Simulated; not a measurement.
S vacancy in MoS2

These are results of an electronic-structure code, DFT PBEsol, scalar-relativistic, plane waves, PAW, not measurements. Settings: 420 eV cutoff, 2×2×2 k-mesh, Gaussian smearing of 0.01 eV, collinear spin in charge -1 alone.

Host crystal, relaxed:

```
Mo S
1.0
     3.14139    0.00000    0.00000
    -1.57069    2.72052    0.00000
     0.00000    0.00000   12.58509
Mo S
2 4
Cartesian
  1.5707 0.9068 3.1463
  0.0000 1.8137 9.4388
  1.5707 0.9068 7.8798
  0.0000 1.8137 4.7053
  1.5707 0.9068 10.9979
  0.0000 1.8137 1.5872
```

Supercell of 42 atoms, rows in host cell vectors: 3 1 0; -2 -3 0; 0 0 -1. Atoms relax at the host's cell from a start displaced at random by 0.06 Å near the defect, so other minima may exist. The cell is small, so energies carry finite-size errors of tenths of an eV. The host's Kohn–Sham gap is 0.97 eV. Atoms are taken from and returned to the elements' standard states. Charged cells are corrected for image charges with the computed static dielectric tensor (mean 12.0) and aligned with the host's potential at far atoms (alignment terms reach 0.39 eV; the program doubts the alignment in some charges, where it is up to 0.39 eV). No band-filling term is added, and the Fermi level counts from the host's valence band top.

Defect: S vacancy set at (0.667, 0.333, 0.626) of the host cell. Before relaxation its nearest neighbours are 3 Mo at 2.39 Å.

```tsv
charge	E_f at the valence band top (eV)	over the neutral state (eV)	moment (μB)	largest move (Å)	atoms near the site
0	2.91	0.00	0.00	0.07	3 Mo at 2.37 Å
-1	3.90	0.99	1.00	0.08	1 Mo at 2.35 Å, 1 Mo at 2.38 Å, 1 Mo at 2.42 Å
```

Among the charges computed the stable one is 0 at the valence band top and stays so across the gap. In charge -1 the extra carrier would gain by moving to a band edge of the host, so it isn't bound in the gap. Without the alignment that the program doubts, the level (0/-1) would lie at 0.60 eV, inside the gap, so these runs don't decide whether the defect changes charge there.

Cost: 3 runs of about 66 core-minutes in all, on Intel Xeon Processor @ 2.70GHz (shared hosts).